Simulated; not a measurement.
# CN (doublet): one geometry, many settings at distance N1–C2 = 0.948 Å

What do other methods and options give for CN (doublet) at this geometry, and how long do they take?

The runs use an electronic-structure code, Gaussian basis; the settings change from run to run.

27 further runs of the same task are left out: 7 for a known fault of the program, 17 that didn't finish, 3 set aside as unsound or not needed.

## Step 1: The system

The geometry derives from a PBE0/def2-TZVP stationary point (not a proven minimum). One bond is set to the value named and the two fragments are kept rigid.

2 atoms, charge 0, spin multiplicity 2.

Atoms are counted from 1 here; the program's logs count them from 0.

Bond lengths: N1–C2 0.948 Å.

## Step 2: CASCI(3,3)/6-31G

File in.yaml:

```yaml
crystal:
  periodic: [false, false, false]
  atoms:
    - {symbol: N, position_ang: [0.000000, 0.000000, 0.000000]}
    - {symbol: C, position_ang: [0.000000, 0.000000, 0.948000]}
basis:
  gaussian: {orbitals: 6-31G}
magnetization: {spin_polarized: false, initial_magnetization: 1}
hamiltonian: {pseudopotentials: {relativity: scalar}}
correlation: {active_space: {window: {electrons: 3, orbitals: 3}, fixed_orbitals: true}}
output: {forces: true}
```

The run is started by

```
dft run in.yaml --threads 1 --pin off --events-out ev --progress --plain --max-ram 2393MiB
```

Log:

```text
Functional definition: HF
  name "HF"
  cite "Fock, Z. Phys. 61, 126 (1930) doi:10.1007/BF01340294"
  parent pbe
  exchange = exact_x
  correlation = 0
259 factors; integrals over basis functions are off by at most 1.4e-4 eV
mean field evaluation 1: about -2501.9719 eV, gradient 2.4e1 eV
mean field evaluation 2: about -2501.9913 eV, gradient 2.4e1 eV
mean field evaluation 4: about -2503.5891 eV, gradient 7.0e0 eV
mean field evaluation 8: about -2504.0628 eV, gradient 1.7e-1 eV
a density is far from that of the atoms, so the factors are made again for it
278 factors; integrals over basis functions are off by at most 2.7e-5 eV
mean field evaluation 16: about -2504.0402 eV, gradient 1.1e-1 eV
mean field evaluation 32: about -2504.0629 eV, gradient 2.3e-2 eV
mean field -2504.06294972 eV, -92.0226160874 hartree, gradient 1.8e-6 eV, S^2 0.750000; 1 other end points of the search recorded, 0 dependent functions left out
reference -2504.06294972 eV, -92.0226160874 hartree; 7, 6 occupied and 11, 12 virtual orbitals, 278 factors
state -2504.11009726 eV, -92.0243487274 hartree
the calculation of the forces begins
WARN: the results are in doubt because the space or a class takes a part of the degenerate orbitals at 7.4793 eV
Total energy: -2504.11009726 eV, -92.0243487274 hartree
Relativity: scalar
Atom 0 at     0.000000     0.000000     0.000000 Å, force     0.000000     0.000000   -53.523527 eV/Å
Atom 1 at     0.000000     0.000000     0.948000 Å, force    -0.000000    -0.000000    53.523527 eV/Å
Dipole moment:     0.000000     0.000000     0.474855 e Å
In doubt: the space or a class takes a part of the degenerate orbitals at 7.4793 eV
```

Run time: 0.21 s. Hardware: 1 thread of Arm Neoverse V1, shared host.

From the report: 4 determinants; active occupations 2.00, 1.00, 0.00. Mind the lines of doubt at the end of the log.

## Step 3: MP2 on ROHF/6-31G

File in.yaml:

```yaml
crystal:
  periodic: [false, false, false]
  atoms:
    - {symbol: N, position_ang: [0.000000, 0.000000, 0.000000]}
    - {symbol: C, position_ang: [0.000000, 0.000000, 0.948000]}
basis:
  gaussian: {orbitals: 6-31G}
magnetization: {spin_polarized: false, initial_magnetization: 1}
correlation: {method: mp2, electrons: outside_noble_gas}
scf: {lower_state_search: off}
```

The command is unchanged.

Log (excerpt; [...] marks lines left out):

```text
Functional definition: HF
  name "HF"
  cite "Fock, Z. Phys. 61, 126 (1930) doi:10.1007/BF01340294"
  parent pbe
[...]
259 factors; integrals over basis functions are off by at most 1.4e-4 eV
[...]
a density is far from that of the atoms, so the factors are made again for it
278 factors; integrals over basis functions are off by at most 2.7e-5 eV
[...]
mean field -2502.91247250 eV, -91.9803368293 hartree, gradient 1.8e-6 eV, S^2 0.750000; 1 other end points of the search recorded, 0 dependent functions left out
2 core orbitals not correlated: weight in the atoms' cores, before any rotation towards them, 1.000 or more for the frozen orbitals, at most 0.000 for the correlated occupied ones
reference -2502.91247250 eV, -91.9803368293 hartree; 5, 4 occupied and 11, 12 virtual orbitals, 278 factors
second order -4.17156288 eV of doubles, -0.04418538 eV of singles
Total energy: -2507.12822076 eV, -92.1352627203 hartree
Checks for a lower state left out: stability, starts, cluster_reference, orbital_swaps, neighbouring_geometries, increment
```

Run time: 0.12 s. Hardware: 1 thread of Arm Neoverse V1, shared host.

## Step 4: BCCD on ROHF/6-31G

in.yaml, as its differences from that of step 3:

```diff
@@ -8,3 +8,2 @@
 magnetization: {spin_polarized: false, initial_magnetization: 1}
-correlation: {method: mp2, electrons: outside_noble_gas}
-scf: {lower_state_search: off}
+correlation: {method: bccd, electrons: all}
```

The command is unchanged.

Log (excerpt; [...] marks lines left out):

```text
Functional definition: HF
  name "HF"
  cite "Fock, Z. Phys. 61, 126 (1930) doi:10.1007/BF01340294"
  parent pbe
[...]
259 factors; integrals over basis functions are off by at most 1.4e-4 eV
[...]
a density is far from that of the atoms, so the factors are made again for it
278 factors; integrals over basis functions are off by at most 2.7e-5 eV
[...]
mean field -2502.91247250 eV, -91.9803368293 hartree, gradient 1.8e-6 eV, S^2 0.750000; 2 other end points of the search recorded, 0 dependent functions left out
[...]
determinant -2502.91247250 eV, -91.9803368293 hartree, with singles and doubles -2507.53235657 eV, -92.1501144376 hartree
determinant -2499.92138137 eV, -91.8704162577 hartree, with singles and doubles -2503.75353481 eV, -92.0112452993 hartree
reference -2502.91247250 eV, -91.9803368293 hartree; 7, 6 occupied and 11, 12 virtual orbitals, 278 factors
second order -4.23635729 eV of doubles, -0.04430222 eV of singles
cycle   1  -4.59838228 eV  change    2.2e-2 eV  update   1.3e-2
[...]
cycle  10  -4.59063196 eV  change    3.5e-6 eV  update   5.8e-6
Total energy: -2507.50310446 eV, -92.1490394423 hartree
```

Wall time 0.57 s (1 thread of Arm Neoverse V1, shared host).

From the report: correlation -4.5906 eV; largest double amplitude 0.07.

## Step 5: MRCISD+Q(relaxed)(3,2)/6-31G*

File in.yaml:

```yaml
crystal:
  periodic: [false, false, false]
  atoms:
    - {symbol: N, position_ang: [0.000000, 0.000000, 0.000000]}
    - {symbol: C, position_ang: [0.000000, 0.000000, 0.948000]}
basis:
  gaussian: {orbitals: "6-31G*", fitting: {mean_field: def2-universal-jkfit}}
magnetization: {spin_polarized: false, initial_magnetization: 1}
correlation: {method: fic_mrcisd_q_relaxed, electrons: valence, active_space: {window: {electrons: 3, orbitals: 2}}}
scf: {lower_state_search: off}
```

Same command.

Log (excerpt; [...] marks lines left out):

```text
Functional definition: HF
  name "HF"
  cite "Fock, Z. Phys. 61, 126 (1930) doi:10.1007/BF01340294"
  parent pbe
[...]
152 factors; integrals over basis functions are off by at most 1.1e-1 eV
[...]
mean field -2504.62082562 eV, -92.0431176485 hartree, gradient 1.3e-6 eV, S^2 0.750000; 0 other end points of the search recorded, 0 dependent functions left out
reference -2504.62082562 eV, -92.0431176485 hartree; 7, 6 occupied and 23, 24 virtual orbitals, 152 factors
state -2504.62082562 eV, -92.0431176485 hartree
contracted CI cycle   1: correlation 0.00000000 eV, 0.0000000000 hartree, residual 2.52e1 eV
contracted CI cycle   2: correlation -5.91804830 eV, -0.2174842637 hartree, residual 3.99e0 eV
contracted CI cycle   3: correlation -6.12017852 eV, -0.2249124120 hartree, residual 1.58e0 eV
contracted CI cycle   4: correlation -6.15417636 eV, -0.2261618099 hartree, residual 5.83e-1 eV
contracted CI cycle   5: correlation -6.16105637 eV, -0.2264146457 hartree, residual 2.35e-1 eV
contracted CI cycle   6: correlation -6.16222037 eV, -0.2264574217 hartree, residual 9.66e-2 eV
contracted CI cycle   7: correlation -6.16240269 eV, -0.2264641220 hartree, residual 3.25e-2 eV
contracted CI cycle   8: correlation -6.16241914 eV, -0.2264647264 hartree, residual 1.04e-2 eV
contracted CI cycle   9: correlation -6.16242048 eV, -0.2264647755 hartree, residual 4.01e-3 eV
contracted CI cycle  10: correlation -6.16242070 eV, -0.2264647837 hartree, residual 1.11e-3 eV
contracted CI cycle  11: correlation -6.16242071 eV, -0.2264647842 hartree, residual 2.91e-4 eV
state -2504.62082562 eV, -92.0431176485 hartree; corrected -2511.27241020 eV, -92.2875588732 hartree
WARN: 1 active orbitals are nearly empty or full. The corrections depend on them more than the energy does, and are more stable in an active space without them
Total energy: -2511.27241020 eV, -92.2875588732 hartree
Checks for a lower state left out: stability, starts, cluster_reference, orbital_swaps, neighbouring_geometries, increment
```

It took 0.27 s on 1 thread of Arm Neoverse V1, shared host.

From the report: 2 determinants; active occupations 2.00, 1.00. The report marks this result as in doubt.

## Step 6: NEVPT2(1,6)/def2-SVP

File in.yaml:

```yaml
crystal:
  periodic: [false, false, false]
  atoms:
    - {symbol: N, position_ang: [0.000000, 0.000000, 0.000000]}
    - {symbol: C, position_ang: [0.000000, 0.000000, 0.948000]}
basis:
  gaussian: {orbitals: def2-SVP, point_charges: [{charge: 0.50, position_ang: [3.976, -0.239, -0.180]}]}
magnetization: {spin_polarized: false, initial_magnetization: 1}
correlation: {method: sc_nevpt2, electrons: valence, active_space: {window: {electrons: 1, orbitals: 6}}}
```

Same command.

Log (excerpt; [...] marks lines left out):

```text
Functional definition: HF
  name "HF"
  cite "Fock, Z. Phys. 61, 126 (1930) doi:10.1007/BF01340294"
  parent pbe
[...]
286 factors; integrals over basis functions are off by at most 6.7e-4 eV
[...]
mean field -2502.68231811 eV, -91.9718788116 hartree, gradient 1.4e-6 eV, S^2 0.750000; 5 other end points of the search recorded, 0 dependent functions left out
reference -2502.68231811 eV, -91.9718788116 hartree; 7, 6 occupied and 21, 22 virtual orbitals, 286 factors
state -2502.68231811 eV, -91.9718788116 hartree
state -2502.68231811 eV, -91.9718788116 hartree; corrected -2508.54976925 eV, -92.1875036637 hartree
WARN: 5 active orbitals are nearly empty or full. The corrections depend on them more than the energy does, and are more stable in an active space without them
Total energy: -2508.54976925 eV, -92.1875036637 hartree
```

Wall time 0.48 s (1 thread of Arm Neoverse V1, shared host).

From the report: 6 determinants; active occupations 1.00, 0.00, 0.00, 0.00, 0.00, 0.00. The report marks this result as in doubt.

## Step 7: BCCD(T)/6-31G

File in.yaml:

```yaml
crystal:
  periodic: [false, false, false]
  atoms:
    - {symbol: N, position_ang: [0.000000, 0.000000, 0.000000]}
    - {symbol: C, position_ang: [0.000000, 0.000000, 0.948000]}
basis:
  gaussian: {orbitals: 6-31G}
magnetization: {spin_polarized: true, initial_magnetization: 1}
hamiltonian: {xc: {name: r2SCAN}}
correlation: {method: bccd_t, electrons: outside_noble_gas}
scf: {omitted_lower_state_checks: [cluster_reference]}
```

Launched as before.

Log (excerpt; [...] marks lines left out):

```text
Functional definition: r2SCAN
  name "r2SCAN"
  cite "Furness, Kaplan, Ning, Perdew & Sun, J. Phys. Chem. Lett. 11, 8208 (2020) doi:10.1021/acs.jpclett.0c02405"
  cite "Furness, Kaplan, Ning, Perdew & Sun, J. Phys. Chem. Lett. 11, 9248 (2020) doi:10.1021/acs.jpclett.0c03077"
  parent r2scan
[...]
259 factors; integrals over basis functions are off by at most 1.4e-4 eV
[...]
a density is far from that of the atoms, so the factors are made again for it
278 factors; integrals over basis functions are off by at most 2.7e-5 eV
[...]
mean field -2515.27625724 eV, -92.4346975382 hartree, gradient 2.5e-6 eV, S^2 0.758260; 2 other end points of the search recorded, 0 dependent functions left out
2 core orbitals not correlated: weight in the atoms' cores, before any rotation towards them, 1.000 or more for the frozen orbitals, at most 0.000 for the correlated occupied ones
reference -2502.66321530 eV, -91.9711767961 hartree; 5, 4 occupied and 11, 12 virtual orbitals, 278 factors
second order -4.60118859 eV of doubles, -0.17110125 eV of singles
cycle   1  -4.50047095 eV  change    2.7e-1 eV  update   7.6e-2
[...]
cycle  13  -4.75918931 eV  change   -1.1e-5 eV  update   5.3e-6
perturbative correction -0.13316875 eV, -0.0048938611 hartree
Total energy: -2507.55557336 eV, -92.1509676386 hartree
Checks for a lower state left out: cluster_reference
```

Run time: 2.1 s. Hardware: 1 thread of Arm Neoverse V1, shared host.

From the report: ⟨S²⟩ of the determinant 0.758 (pure doublet: 0.75); correlation -4.8924 eV; largest double amplitude 0.07.

## Step 8: MRCISD+Q(3,6)/6-31G

File in.yaml:

```yaml
crystal:
  periodic: [false, false, false]
  atoms:
    - {symbol: N, position_ang: [0.000000, 0.000000, 0.000000]}
    - {symbol: C, position_ang: [0.000000, 0.000000, 0.948000]}
basis:
  gaussian: {orbitals: 6-31G}
magnetization: {spin_polarized: false, initial_magnetization: 1}
correlation: {method: fic_mrcisd_q, electrons: all, active_space: {window: {electrons: 3, orbitals: 6}}}
```

Same command.

Log (excerpt; [...] marks lines left out):

```text
Functional definition: HF
  name "HF"
  cite "Fock, Z. Phys. 61, 126 (1930) doi:10.1007/BF01340294"
  parent pbe
[...]
259 factors; integrals over basis functions are off by at most 1.4e-4 eV
[...]
a density is far from that of the atoms, so the factors are made again for it
278 factors; integrals over basis functions are off by at most 2.7e-5 eV
[...]
mean field -2502.91247250 eV, -91.9803368293 hartree, gradient 1.8e-6 eV, S^2 0.750000; 1 other end points of the search recorded, 0 dependent functions left out
reference -2502.91247250 eV, -91.9803368293 hartree; 7, 6 occupied and 11, 12 virtual orbitals, 278 factors
state -2503.80321256 eV, -92.0130709226 hartree
contracted CI cycle   1: correlation 0.00000000 eV, 0.0000000000 hartree, residual 1.78e1 eV
contracted CI cycle   2: correlation -3.33600928 eV, -0.1225960797 hartree, residual 3.60e0 eV
contracted CI cycle   3: correlation -3.54251711 eV, -0.1301851024 hartree, residual 1.17e0 eV
contracted CI cycle   4: correlation -3.56800111 eV, -0.1311216224 hartree, residual 4.52e-1 eV
contracted CI cycle   5: correlation -3.57452370 eV, -0.1313613229 hartree, residual 3.32e-1 eV
contracted CI cycle   6: correlation -3.57701492 eV, -0.1314528738 hartree, residual 1.54e-1 eV
contracted CI cycle   7: correlation -3.57740547 eV, -0.1314672262 hartree, residual 5.14e-2 eV
contracted CI cycle   8: correlation -3.57744464 eV, -0.1314686657 hartree, residual 1.80e-2 eV
contracted CI cycle   9: correlation -3.57744992 eV, -0.1314688596 hartree, residual 6.90e-3 eV
contracted CI cycle  10: correlation -3.57745064 eV, -0.1314688862 hartree, residual 2.37e-3 eV
contracted CI cycle  11: correlation -3.57745072 eV, -0.1314688890 hartree, residual 6.73e-4 eV
state -2503.80321256 eV, -92.0130709226 hartree; corrected -2507.62394889 eV, -92.1534803932 hartree
Total energy: -2507.62394889 eV, -92.1534803932 hartree
```

Run time: 1.3 s. Hardware: 1 thread of Arm Neoverse V1, shared host.

From the report: 45 determinants; active occupations 1.96, 1.00, 0.04, 0.00, 0.00, 0.00.

## Step 9: BCCD(T)/def2-mTZVP

File in.yaml:

```yaml
crystal:
  periodic: [false, false, false]
  atoms:
    - {symbol: N, position_ang: [0.000000, 0.000000, 0.000000]}
    - {symbol: C, position_ang: [0.000000, 0.000000, 0.948000]}
basis:
  gaussian: {orbitals: def2-mTZVP}
magnetization: {spin_polarized: true, initial_magnetization: 1}
hamiltonian: {xc: {name: r2SCAN}}
correlation: {method: bccd_t, electrons: valence}
```

Same command.

Log (excerpt; [...] marks lines left out):

```text
Functional definition: r2SCAN
  name "r2SCAN"
  cite "Furness, Kaplan, Ning, Perdew & Sun, J. Phys. Chem. Lett. 11, 8208 (2020) doi:10.1021/acs.jpclett.0c02405"
  cite "Furness, Kaplan, Ning, Perdew & Sun, J. Phys. Chem. Lett. 11, 9248 (2020) doi:10.1021/acs.jpclett.0c03077"
  parent r2scan
[...]
328 factors; integrals over basis functions are off by at most 2.6e-4 eV
[...]
mean field -2517.84163214 eV, -92.5289733268 hartree, gradient 1.2e-6 eV, S^2 0.759685; 1 other end points of the search recorded, 0 dependent functions left out
2 core orbitals not correlated: weight in the atoms' cores, before any rotation towards them, 1.000 or more for the frozen orbitals, at most 0.000 for the correlated occupied ones
reference -2505.53815340 eV, -92.0768288226 hartree; 5, 4 occupied and 31, 32 virtual orbitals, 328 factors
second order -6.81160401 eV of doubles, -0.20354668 eV of singles
cycle   1  -6.75990591 eV  change    2.5e-1 eV  update   7.5e-2
[...]
cycle  13  -7.02013200 eV  change   -9.9e-6 eV  update   5.5e-6
perturbative correction -0.28849583 eV, -0.0106020261 hartree
Total energy: -2512.84678122 eV, -92.3454159411 hartree
```

Run time: 2.3 s. Hardware: 1 thread of Arm Neoverse V1, shared host.

From the report: ⟨S²⟩ of the determinant 0.760 (pure doublet: 0.75); correlation -7.3086 eV; largest double amplitude 0.04.

## Step 10: CCSDTQ on UHF/STO-3G

File in.yaml:

```yaml
crystal:
  periodic: [false, false, false]
  atoms:
    - {symbol: N, position_ang: [0.000000, 0.000000, 0.000000]}
    - {symbol: C, position_ang: [0.000000, 0.000000, 0.948000]}
basis:
  gaussian: {orbitals: STO-3G}
magnetization: {spin_polarized: true, initial_magnetization: 1}
correlation: {method: ccsdtq, electrons: outside_noble_gas}
scf: {lower_state_search: light}
output: {forces: true}
```

Same command.

Log (excerpt; [...] marks lines left out):

```text
Functional definition: HF
  name "HF"
  cite "Fock, Z. Phys. 61, 126 (1930) doi:10.1007/BF01340294"
  parent pbe
[...]
150 factors; integrals over basis functions are off by at most 2.5e-8 eV
[...]
mean field -2470.54706558 eV, -90.7909300632 hartree, gradient 2.5e-6 eV, S^2 0.792621; 0 other end points of the search recorded, 0 dependent functions left out
2 core orbitals not correlated: weight in the atoms' cores, before any rotation towards them, 1.000 or more for the frozen orbitals, at most 0.000 for the correlated occupied ones
reference -2470.54706558 eV, -90.7909300632 hartree; 5, 4 occupied and 3, 4 virtual orbitals, 150 factors
second order -2.39160345 eV of doubles, -0.00000000 eV of singles
cycle   1  -2.59100381 eV  change   -2.0e-1 eV  update   6.0e-2
[...]
cycle  15  -2.95961374 eV  change   -2.1e-7 eV  update   3.1e-7
[...]
Total energy: -2473.50667932 eV, -90.8996938620 hartree
Atom 0 at     0.000000     0.000000     0.000000 Å, force     0.000000    -0.000000   -73.111788 eV/Å
Atom 1 at     0.000000     0.000000     0.948000 Å, force    -0.000000     0.000000    73.111788 eV/Å
Dipole moment:    -0.000000     0.000000     0.312268 e Å
```

Wall time 46 s (1 thread of Arm Neoverse V1, shared host).

From the report: ⟨S²⟩ of the determinant 0.793 (pure doublet: 0.75); correlation -2.9596 eV; T1 0.049; largest double amplitude 0.10.

## Step 11: All runs side by side

Where basis and cores are those of an earlier FCI/6-31G run (-2507.6103 eV), and the state is the same kind, the miss against it is given. † marks a result that the program doubts.

```
                                         level         correlated  functions  energy (eV)  from FCI (meV)    time
           CASCI(3,3)/6-31G (relativity set) †                            18   -2504.1101                  0.21 s
                             MP2 on ROHF/6-31G  outside noble gas         18   -2507.1282           482.0  0.12 s
                            BCCD on ROHF/6-31G                all         18   -2507.5031                  0.57 s
               MRCISD+Q(relaxed)(3,2)/6-31G* †            valence         30   -2511.2724                  0.27 s
NEVPT2(1,6)/def2-SVP (beside a point charge) †            valence         28   -2508.5498                  0.48 s
            BCCD(T)/6-31G (on r2SCAN orbitals)  outside noble gas         18   -2507.5556            54.7   2.1 s
                           MRCISD+Q(3,6)/6-31G                all         18   -2507.6239                   1.3 s
       BCCD(T)/def2-mTZVP (on r2SCAN orbitals)            valence         38   -2512.8468                   2.3 s
                          CCSDTQ on UHF/STO-3G  outside noble gas         10   -2473.5067                    46 s
```

## Step 12: What came out

| quantity | value |
| --- | --- |
| runs | 9 |
| quickest | MP2 on ROHF/6-31G, 0.12 s |
| slowest | CCSDTQ on UHF/STO-3G, 46 s |

Total energies in different bases, with other cores or another treatment of relativity can't be set against each other. CCSDTQ on UHF/STO-3G took 383 times as long as MP2 on ROHF/6-31G; the jobs differ in more than the method. Among the correlated runs with a miss given, it spans +55 to +482 meV. Cores frozen from Kohn-Sham orbitals shift the total energy.
